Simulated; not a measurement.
# C₃H₃NO: one molecule under many settings, part 2 of 2

Gaussian basis; the settings change from run to run. The steps go on from the part before.

### Step 7. SVWN5/def2-mTZVP

Options: high accuracy, the search for lower states set to off.

in.yaml reads:

```yaml
crystal:
  periodic: [false, false, false]
  atoms:
    - {symbol: C, position_ang: [0.227033, 1.566694, 0.007318]}
    - {symbol: C, position_ang: [0.314956, 0.259700, 0.035377]}
    - {symbol: O, position_ang: [1.313789, -0.717005, 0.196119]}
    - {symbol: C, position_ang: [0.006280, -1.106614, 0.004752]}
    - {symbol: N, position_ang: [-0.571457, -2.199465, -0.069275]}
    - {symbol: H, position_ang: [-0.736181, 2.033641, -0.141756]}
    - {symbol: H, position_ang: [1.106437, 2.184963, 0.131734]}
    - {symbol: H, position_ang: [-1.568855, -2.079014, -0.220069]}
basis:
  gaussian: {orbitals: def2-mTZVP}
hamiltonian: {xc: {name: SVWN5}}
accuracy: high
scf: {lower_state_search: off}
```

Launch:

```console
$ dft run in.yaml --threads 2 --pin off --events-out ev --progress --plain --max-ram 4352MiB
```

The log of the run (excerpt; [...] marks lines left out):

```text
Functional definition: SVWN5
  name "SVWN5"
  cite "Dirac, Proc. Camb. Phil. Soc. 26, 376 (1930) doi:10.1017/S0305004100016108"
  cite "Slater, Phys. Rev. 81, 385 (1951) doi:10.1103/PhysRev.81.385"
  cite "Vosko, Wilk & Nusair, Can. J. Phys. 58, 1200 (1980) doi:10.1139/p80-159"
[...]
2170 factors; integrals over basis functions are off by at most 3.8e-9 eV
[...]
mean field -6641.03979595 eV, -244.0537110426 hartree, gradient 2.6e-8 eV, S^2 0.000000; 0 other end points of the search recorded, 0 dependent functions left out
reference -6641.03979917 eV, -244.0537111612 hartree; 18, 18 occupied and 91, 91 virtual orbitals, 2170 factors
Total energy: -6641.03979917 eV, -244.0537111612 hartree
Checks for a lower state left out: stability, starts, cluster_reference, orbital_swaps, neighbouring_geometries, increment
```

Run time: 2.1 s. Hardware: 2 threads of Arm Neoverse V2, shared host; peak memory 0.38 GiB.

### Step 8. SPW92/def2-SVPD

Options: atoms shaken by 0.08 Å, relativity set to none, high accuracy, the search for lower states set to off.

in.yaml reads:

```yaml
crystal:
  periodic: [false, false, false]
  atoms:
    - {symbol: C, position_ang: [0.162017, 1.678376, 0.012551]}
    - {symbol: C, position_ang: [0.285967, 0.306470, -0.000896]}
    - {symbol: O, position_ang: [1.307792, -0.668911, 0.248609]}
    - {symbol: C, position_ang: [0.078198, -1.140609, -0.012371]}
    - {symbol: N, position_ang: [-0.585502, -2.276758, -0.055796]}
    - {symbol: H, position_ang: [-0.771366, 2.099145, -0.037270]}
    - {symbol: H, position_ang: [1.160042, 2.082435, 0.033015]}
    - {symbol: H, position_ang: [-1.491764, -2.170396, -0.162305]}
basis:
  gaussian: {orbitals: def2-SVPD}
hamiltonian: {xc: {name: SPW92}, pseudopotentials: {relativity: none}}
accuracy: high
scf: {lower_state_search: off}
output: {forces: true}
```

The command is unchanged.

The log of the run (excerpt; [...] marks lines left out):

```text
Functional definition: SPW92
  name "SPW92"
  cite "Dirac, Proc. Camb. Phil. Soc. 26, 376 (1930) doi:10.1017/S0305004100016108"
  cite "Slater, Phys. Rev. 81, 385 (1951) doi:10.1103/PhysRev.81.385"
  cite "Perdew & Wang, Phys. Rev. B 45, 13244 (1992) doi:10.1103/PhysRevB.45.13244"
[...]
2571 factors; integrals over basis functions are off by at most 3.5e-9 eV
[...]
mean field -6633.16016341 eV, -243.7641398879 hartree, gradient 8.4e-8 eV, S^2 0.000000; 0 other end points of the search recorded, 0 dependent functions left out
[...]
reference -6633.16016722 eV, -243.7641400277 hartree; 18, 18 occupied and 109, 109 virtual orbitals, 2571 factors
Total energy: -6633.16016722 eV, -243.7641400277 hartree
Atom 0 at     0.162017     1.678376     0.012551 Å, force     3.143740    -5.610164     0.018425 eV/Å
Atom 1 at     0.285967     0.306470    -0.000896 Å, force    -1.141019     0.485382     0.313457 eV/Å
Atom 2 at     1.307792    -0.668911     0.248609 Å, force     0.746571     0.202773    -0.491081 eV/Å
Atom 3 at     0.078198    -1.140609    -0.012371 Å, force    -3.641246    -1.683925     0.104392 eV/Å
Atom 4 at    -0.585502    -2.276758    -0.055796 Å, force     9.451935     2.770716     1.132020 eV/Å
Atom 5 at    -0.771366     2.099145    -0.037270 Å, force    -2.577823     1.585707    -0.392246 eV/Å
Atom 6 at     1.160042     2.082435     0.033015 Å, force     0.467740     1.304851     0.294889 eV/Å
Atom 7 at    -1.491764    -2.170396    -0.162305 Å, force    -6.449899     0.944661    -0.979857 eV/Å
Dipole moment:    -0.260542     0.534653    -0.060466 e Å
Checks for a lower state left out: stability, starts, cluster_reference, orbital_swaps, neighbouring_geometries, increment
```

Run time: 4.4 s. Hardware: 2 threads of Arm Neoverse V2, shared host; peak memory 0.38 GiB.

Largest force 9.915 eV/Å, dipole 2.87 D.

### Step 9. wB97X-V/6-31G

This run has charge +1, multiplicity 2, the search for lower states set to off.

in.yaml reads:

```yaml
crystal:
  periodic: [false, false, false]
  atoms:
    - {symbol: C, position_ang: [0.227033, 1.566694, 0.007318]}
    - {symbol: C, position_ang: [0.314956, 0.259700, 0.035377]}
    - {symbol: O, position_ang: [1.313789, -0.717005, 0.196119]}
    - {symbol: C, position_ang: [0.006280, -1.106614, 0.004752]}
    - {symbol: N, position_ang: [-0.571457, -2.199465, -0.069275]}
    - {symbol: H, position_ang: [-0.736181, 2.033641, -0.141756]}
    - {symbol: H, position_ang: [1.106437, 2.184963, 0.131734]}
    - {symbol: H, position_ang: [-1.568855, -2.079014, -0.220069]}
basis:
  gaussian: {orbitals: 6-31G}
total_charge: 1
magnetization: {spin_polarized: true, initial_magnetization: 1}
hamiltonian: {xc: {name: wB97X-V}}
scf: {lower_state_search: off}
output: {forces: true}
```

Launched as before.

The log of the run (excerpt; [...] marks lines left out):

```text
Functional definition: wB97X-V
  name "wB97X-V"
  cite "Mardirossian & Head-Gordon, Phys. Chem. Chem. Phys. 16, 9904 (2014) doi:10.1039/C3CP54374A"
  cite "Becke, J. Chem. Phys. 107, 8554 (1997) doi:10.1063/1.475007"
  cite "Vydrov & Van Voorhis, J. Chem. Phys. 133, 244103 (2010) doi:10.1063/1.3521275"
[...]
      + integral(e_c_pw_opposite_spin*poly(b97_u_opposite, cos0, cos1)) + vv10(b, c)
[...]
684 factors; integrals over basis functions are off by at most 2.6e-4 eV
231 factors; integrals over basis functions are off by at most 3.5e-6 eV
[...]
mean field -6678.49930343 eV, -245.4303225518 hartree, gradient 9.7e-6 eV, S^2 0.780815; 0 other end points of the search recorded, 0 dependent functions left out
[...]
reference -6678.49930250 eV, -245.4303225175 hartree; 18, 17 occupied and 33, 34 virtual orbitals, 684 factors
Total energy: -6678.49930250 eV, -245.4303225175 hartree
Atom 0 at     0.227033     1.566694     0.007318 Å, force     0.153009     3.405477    -0.014793 eV/Å
Atom 1 at     0.314956     0.259700     0.035377 Å, force     0.708897    -3.597044     0.146797 eV/Å
Atom 2 at     1.313789    -0.717005     0.196119 Å, force     3.353240     2.022808     0.479219 eV/Å
Atom 3 at     0.006280    -1.106614     0.004752 Å, force    -3.700624    -2.324102    -0.527586 eV/Å
Atom 4 at    -0.571457    -2.199465    -0.069275 Å, force     0.164871     0.652503     0.016855 eV/Å
Atom 5 at    -0.736181     2.033641    -0.141756 Å, force    -0.215067     0.222370    -0.035077 eV/Å
Atom 6 at     1.106437     2.184963     0.131734 Å, force     0.176674     0.256962     0.023055 eV/Å
Atom 7 at    -1.568855    -2.079014    -0.220069 Å, force    -0.641000    -0.638974    -0.088471 eV/Å
Dipole moment:    -0.477433     1.178837    -0.084932 e Å
Checks for a lower state left out: stability, starts, cluster_reference, orbital_swaps, neighbouring_geometries, increment
```

Wall time 5.5 s (2 threads of Arm Neoverse V2, shared host); peak memory 0.38 GiB.

Largest force 4.402 eV/Å, ⟨S²⟩ 0.781.

### Step 10. RPBE/cc-pVTZ

This run has D4 dispersion.

Changes to in.yaml since step 9:

```diff
@@ -12,7 +12,4 @@
 basis:
-  gaussian: {orbitals: 6-31G}
-total_charge: 1
-magnetization: {spin_polarized: true, initial_magnetization: 1}
-hamiltonian: {xc: {name: wB97X-V}}
-scf: {lower_state_search: off}
+  gaussian: {orbitals: cc-pVTZ}
+hamiltonian: {xc: {name: RPBE}, dispersion: d4}
 output: {forces: true}
```

Launched as before.

The log of the run (excerpt; [...] marks lines left out):

```text
Functional definition: RPBE
  name "RPBE"
  cite "Hammer, Hansen & Nørskov, Phys. Rev. B 59, 7413 (1999) doi:10.1103/PhysRevB.59.7413"
  cite "Perdew, Burke & Ernzerhof, Phys. Rev. Lett. 77, 3865 (1996) doi:10.1103/PhysRevLett.77.3865"
[...]
1014 factors; their error is unknown
[...]
mean field -6696.83423054 eV, -246.1041186952 hartree, gradient 4.1e-5 eV, S^2 0.000000; 0 other end points of the search recorded, 0 dependent functions left out
[...]
reference -6696.83426091 eV, -246.1041198111 hartree; 18, 18 occupied and 174, 174 virtual orbitals, 1014 factors
Total energy: -6697.38832735 eV, -246.1244813773 hartree
Atom 0 at     0.227033     1.566694     0.007318 Å, force    -0.005354     0.616922    -0.007461 eV/Å
Atom 1 at     0.314956     0.259700     0.035377 Å, force    -0.527991     0.080595    -0.079589 eV/Å
Atom 2 at     1.313789    -0.717005     0.196119 Å, force     1.636950    -0.351327     0.248242 eV/Å
Atom 3 at     0.006280    -1.106614     0.004752 Å, force    -0.519518     0.509281    -0.082969 eV/Å
Atom 4 at    -0.571457    -2.199465    -0.069275 Å, force    -0.197785    -1.204719    -0.016052 eV/Å
Atom 5 at    -0.736181     2.033641    -0.141756 Å, force    -0.213854     0.128925    -0.034245 eV/Å
Atom 6 at     1.106437     2.184963     0.131734 Å, force     0.190509     0.176318     0.026834 eV/Å
Atom 7 at    -1.568855    -2.079014    -0.220069 Å, force    -0.362955     0.044004    -0.054760 eV/Å
Dipole moment:    -0.324711     0.446131    -0.053693 e Å
```

Wall time 1.9 s (2 threads of Arm Neoverse V2, shared host); peak memory 0.38 GiB.

Largest force 1.693 eV/Å, dipole 2.66 D.

### Step 11. All runs side by side

```
              level  charge  multiplicity  geometry  functions  energy (eV)    time
CAM-B3LYP/6-31++G**       0             1    shaken        113    -6688.443   1.7 s
      revPBE/6-31G*       0             1    shaken         81    -6680.668  0.95 s
    SPW92/def2-TZVP       0             1    shaken        173    -6632.749   1.3 s
      wPBEh/pcseg-2       0             3    shaken        192    -6681.628   8.5 s
    SVWN5/6-31++G**       1             2    scaled        113    -6620.271   3.4 s
   SVWN5/def2-mTZVP       0             1   relaxed        109    -6641.040   2.1 s
    SPW92/def2-SVPD       0             1    shaken        127    -6633.160   4.4 s
      wB97X-V/6-31G       1             2   relaxed         51    -6678.499   5.5 s
       RPBE/cc-pVTZ       0             1   relaxed        192    -6697.388   1.9 s
```

### Step 12. What came out

This closing draws on all 2 parts.

| quantity | value |
| --- | --- |
| runs | 9 |
| quickest | revPBE/6-31G*, 0.95 s |
| slowest | wPBEh/pcseg-2, 8.5 s |
| spread of total energies, same state and geometry | 56.3 eV |

What this shows: Run time spans a factor of 9, from revPBE/6-31G* to wPBEh/pcseg-2. The jobs differ in tasks and options as well as level. The totals spread over 56 eV; they can't be compared across methods or bases. At the PBE0-D4/def2-TZVP geometry and in the same state, runs without warnings or point charges leave forces up to 1.69 eV/Å (RPBE/cc-pVTZ), against 61.7 eV/Å where the atoms were moved.
